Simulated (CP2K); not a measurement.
**HF/3-21G run of C2H3N (isocyanomethane)**

Aim: the vertical ionisation energy of C2H3N (isocyanomethane) at HF/3-21G, from 2 runs. 

Program for the calculation: CP2K 2026.2.

3 further runs of the same task are left out: 3 that didn't finish.

**The experiment to reproduce.**

From NIST CCCBDB, for the gas: dipole moment 3.85 D.

How close the calculation comes is told below.

## Step 1: The system as given

The species is C2H3N (6 atoms), meant as a singlet with charge 0. As SMILES, `[C-]#[N+]C`. The shape is that of a PBE0-D4/def2-TZVP optimisation.

Bond lengths: C1–N2 1.164 Å, N2–C3 1.409 Å, C3–H4 1.091 Å, C3–H5 1.091 Å, C3–H6 1.091 Å. Angles: C1–N2–C3 180.0°, N2–C3–H4 109.9°, N2–C3–H5 109.9°, N2–C3–H6 109.9°, H4–C3–H5 109.1°, H4–C3–H6 109.1°, H5–C3–H6 109.1°.

## Step 2: A single-point energy at HF/3-21G

Input file qs.inp:

```
&GLOBAL
  PROJECT qs
  RUN_TYPE ENERGY
  PRINT_LEVEL MEDIUM
&END GLOBAL

&FORCE_EVAL
  METHOD QUICKSTEP
  &DFT
    BASIS_SET_FILE_NAME ./3_21g.basis
    POTENTIAL_FILE_NAME POTENTIAL
    &QS
      METHOD GAPW
      EPS_DEFAULT 1.0E-10
    &END QS
    &MGRID
      CUTOFF 280
      REL_CUTOFF 50
      NGRIDS 4
    &END MGRID
    &POISSON
      PERIODIC NONE
      POISSON_SOLVER MULTIPOLE
    &END POISSON
    &SCF
      SCF_GUESS ATOMIC
      EPS_SCF 1.0E-07
      MAX_SCF 150
      ADDED_MOS 3
      &DIAGONALIZATION
        ALGORITHM STANDARD
      &END DIAGONALIZATION
      &MIXING
        METHOD DIRECT_P_MIXING
        ALPHA 0.4
      &END MIXING
    &END SCF
    &XC
      &XC_FUNCTIONAL NONE
      &END XC_FUNCTIONAL
      &HF
        FRACTION 1
        &SCREENING
          EPS_SCHWARZ 1.0E-10
        &END SCREENING
        &MEMORY
          MAX_MEMORY 1050
        &END MEMORY
      &END HF
    &END XC
    &PRINT
      &MOMENTS
        PERIODIC F
        REFERENCE COM
        MAX_MOMENT 1
      &END MOMENTS
      &MO ON
        ENERGIES T
        OCCUPATION_NUMBERS T
        NDIGITS 6
        &EACH
          QS_SCF 0
        &END EACH
        ADD_LAST NUMERIC
      &END MO
      &LOWDIN ON
      &END LOWDIN
      &HIRSHFELD OFF
      &END HIRSHFELD
    &END PRINT
  &END DFT
  &SUBSYS
    &CELL
      ABC 8.9 9.9 8.8
      PERIODIC NONE
    &END CELL
    &COORD
      C      0.799440    -1.723200     0.884040
      N      0.355210    -0.765800     0.392860
      C     -0.182520     0.393390    -0.201820
      H     -1.130780     0.156250    -0.686030
      H      0.510850     0.783150    -0.948300
      H     -0.352210     1.156210     0.559240
    &END COORD
    &TOPOLOGY
      &CENTER_COORDINATES
      &END CENTER_COORDINATES
    &END TOPOLOGY
    &KIND C
      BASIS_SET 3-21G
      POTENTIAL ALL
      LEBEDEV_GRID 194
      RADIAL_GRID 100
    &END KIND
    &KIND N
      BASIS_SET 3-21G
      POTENTIAL ALL
      LEBEDEV_GRID 194
      RADIAL_GRID 100
    &END KIND
    &KIND H
      BASIS_SET 3-21G
      POTENTIAL ALL
      LEBEDEV_GRID 194
      RADIAL_GRID 100
    &END KIND
  &END SUBSYS
&END FORCE_EVAL
```

Command:

```console
$ OMP_NUM_THREADS=1 cp2k.psmp -i qs.inp > qs.out 2>&1
```

The program printed:

```text
CP2K| version string:                                       CP2K version 2026.2
[...]
 GLOBAL| Method name                                                        CP2K
[...]
 GLOBAL| Run type                                                         ENERGY
[...]
 DFT| Spin restricted Kohn-Sham (RKS) calculation                            RKS
 DFT| Multiplicity                                                             1
[...]
 DFT| Charge                                                                   0
[...]
 QS| Method:                                                                GAPW
[...]
 QS| Density cutoff [a.u.]:                                                140.0
[...]
 QS| Relative density cutoff [a.u.]:                                        25.0
[...]
                             - Atoms:                                          6
[...]
                             - Spherical basis functions:                     33
[...]
 Number of electrons:                                                         22
[...]
     1 P_Mix/Diag. 0.40E+00    0.4     0.53729927      -131.9848445757 -1.32E+02
[...]
    16 DIIS/Diag.  0.59E-07    0.2     0.00000003      -131.1601320370 -5.68E-14
  *** SCF run converged in    16 steps ***
[...]
  Overlap energy of the core charge distribution:               0.00002561219396
  Self energy of the core charge distribution:               -110.25649185789518
  Core Hamiltonian energy:                                    -20.22243607338488
  Hartree energy:                                              41.82905796871464
  Exchange-correlation energy:                                  0.00000000000000
  Hartree-Fock Exchange energy:                               -17.90479924851658
[...]
                     Mulliken Population Analysis
 #  Atom  Element  Kind  Atomic population                           Net charge
       1     C        1          5.682984                              0.317016
       2     N        2          7.759451                             -0.759451
       3     C        1          6.303292                             -0.303292
       4     H        3          0.751544                              0.248456
       5     H        3          0.751529                              0.248471
       6     H        3          0.751200                              0.248800
 # Total charge                             22.000000                 -0.000000
[...]
  Dipole moment [Debye]
    X= -0.1333456E+01 Y=  0.2872737E+01 Z= -0.1475207E+01  Total=      3.4938460
 ENERGY| Total FORCE_EVAL ( QS ) energy [hartree]           -131.160132036958970
[...]
```

Wall time 3.9 s (1 thread of Arm Neoverse V1, shared host); peak memory 0.41 GiB.

## Step 3: The doublet cation at the same level

Input file calc.inp:

```
&GLOBAL
    PROJECT calc
    RUN_TYPE ENERGY
    PRINT_LEVEL MEDIUM
&END
&FORCE_EVAL
    METHOD QUICKSTEP
    &DFT
        BASIS_SET_FILE_NAME ./3_21g.basis
        POTENTIAL_FILE_NAME POTENTIAL
        CHARGE 1
        MULTIPLICITY 2
        UKS T
        # Quickstep
        &QS
            METHOD GAPW
            EPS_DEFAULT 1.0E-10
        &END
        # real-space grids
        &MGRID
            CUTOFF 280
            REL_CUTOFF 50
            NGRIDS 4
        &END
        &POISSON
            PERIODIC NONE
            POISSON_SOLVER MULTIPOLE
        &END
        &SCF
            SCF_GUESS ATOMIC
            EPS_SCF 1.0E-06
            MAX_SCF 40
            &OT
                MINIMIZER DIIS
                PRECONDITIONER FULL_ALL
            &END
            &OUTER_SCF
                EPS_SCF 1.0E-06
                MAX_SCF 8
            &END
        &END
        # exchange and correlation
        &XC
            &XC_FUNCTIONAL NONE
            &END
            # exact exchange
            &HF
                FRACTION 1
                &SCREENING
                    EPS_SCHWARZ 1.0E-10
                &END
                &MEMORY
                    MAX_MEMORY 1050
                &END
            &END
        &END
        &PRINT
            &MOMENTS
                PERIODIC F
                REFERENCE COM
                MAX_MOMENT 1
            &END
            &MO_CUBES
                NLUMO 1
                NHOMO -1
                WRITE_CUBE F
            &END
            &LOWDIN ON
            &END
            &HIRSHFELD OFF
            &END
            &MO_MOLDEN ON
                NDIGITS 8
                NLUMO 1
            &END
        &END
    &END
    # structure
    &SUBSYS
        # vacuum box
        &CELL
            ABC 8.9 9.9 8.8
            PERIODIC NONE
        &END
        &COORD
            C      0.799440    -1.723200     0.884040
            N      0.355210    -0.765800     0.392860
            C     -0.182520     0.393390    -0.201820
            H     -1.130780     0.156250    -0.686030
            H      0.510850     0.783150    -0.948300
            H     -0.352210     1.156210     0.559240
        &END
        &TOPOLOGY
            &CENTER_COORDINATES
            &END
        &END
        &KIND C
            BASIS_SET 3-21G
            POTENTIAL ALL
            LEBEDEV_GRID 194
            RADIAL_GRID 100
        &END
        &KIND N
            BASIS_SET 3-21G
            POTENTIAL ALL
            LEBEDEV_GRID 194
            RADIAL_GRID 100
        &END
        &KIND H
            BASIS_SET 3-21G
            POTENTIAL ALL
            LEBEDEV_GRID 194
            RADIAL_GRID 100
        &END
    &END
&END
```

Command:

```console
$ OMP_NUM_THREADS=1 cp2k.psmp -i calc.inp -o calc.out
```

The program printed:

```text
CP2K| version string:                                       CP2K version 2026.2
[...]
 GLOBAL| Method name                                                        CP2K
[...]
 GLOBAL| Run type                                                         ENERGY
[...]
 DFT| Spin unrestricted (spin-polarized) Kohn-Sham calculation               UKS
 DFT| Multiplicity                                                             2
[...]
 DFT| Charge                                                                   1
[...]
 QS| Method:                                                                GAPW
[...]
 QS| Density cutoff [a.u.]:                                                140.0
[...]
 QS| Relative density cutoff [a.u.]:                                        25.0
[...]
                             - Atoms:                                          6
[...]
                             - Spherical basis functions:                     33
[...]
 Number of electrons:                                                         11
[...]
     1 OT DIIS     0.15E+00    0.5     0.15493009      -126.3885440615 -1.26E+02
[...]
    22 OT DIIS     0.15E+00    0.3     0.00000028      -130.7987861828 -5.23E-09
  *** SCF run converged in    22 steps ***
[...]
  Overlap energy of the core charge distribution:               0.00002561219396
  Self energy of the core charge distribution:               -110.25649185789518
  Core Hamiltonian energy:                                    -20.48245708349177
  Hartree energy:                                              42.17511665377848
  Exchange-correlation energy:                                  0.00000000000000
  Hartree-Fock Exchange energy:                               -17.65663724141692
[...]
                     Mulliken Population Analysis
 #  Atom  Element  Kind  Atomic population (alpha,beta) Net charge  Spin moment
       1     C        1         3.643408     1.540378     0.816215     2.103030
       2     N        2         3.165370     4.300279    -0.465650    -1.134909
       3     C        1         3.280006     3.123224    -0.403231     0.156782
       4     H        3         0.303707     0.345345     0.350948    -0.041638
       5     H        3         0.303741     0.345371     0.350888    -0.041631
       6     H        3         0.303768     0.345402     0.350829    -0.041634
 # Total charge and spin       11.000000    10.000000     1.000000     1.000000
[...]
  Dipole moment [Debye]
    X=  0.2349233E+00 Y= -0.5095320E+00 Z=  0.2598515E+00  Total=      0.6183321
[...]
 HOMO - LUMO gap [eV] :   13.658451
 ENERGY| Total FORCE_EVAL ( QS ) energy [hartree]           -130.798786182772176
[...]
```

It took 33 s on 1 thread of Arm Neoverse V1, shared host; peak memory 0.43 GiB.

## Step 4: What came out

Level: HF/3-21G.

| quantity | value |
| --- | --- |
| singlet C2H3N: total energy | -131.16013 Eh |
| singlet C2H3N: dipole moment | 3.49 D |
| singlet C2H3N: HOMO energy | -12.44 eV |
| singlet C2H3N: LUMO energy | 5.79 eV |
| singlet C2H3N: HOMO–LUMO gap | 18.23 eV |
| doublet cation: total energy | -130.79879 Eh |
| doublet cation: HOMO energy (highest over α and β) | -20.84 eV |
| doublet cation: LUMO energy (lowest over α and β) | -7.18 eV |
| doublet cation: ⟨S²⟩ | 1.213 |
| vertical ionisation energy (to the doublet cation) | 9.833 eV |

In words: The vertical ionisation energy comes to 9.83 eV (949 kJ/mol). The negative HOMO energy of the first species, 12.44 eV, lies 2.61 eV above that difference. At HF/3-21G: Experiment gives 3.85 D for the dipole moment (NIST CCCBDB), so the computed value is 0.36 D (9 %) too low. ⟨S²⟩ (doublet cation) is 1.21 where a pure doublet has 0.75: the reference is spin-contaminated.
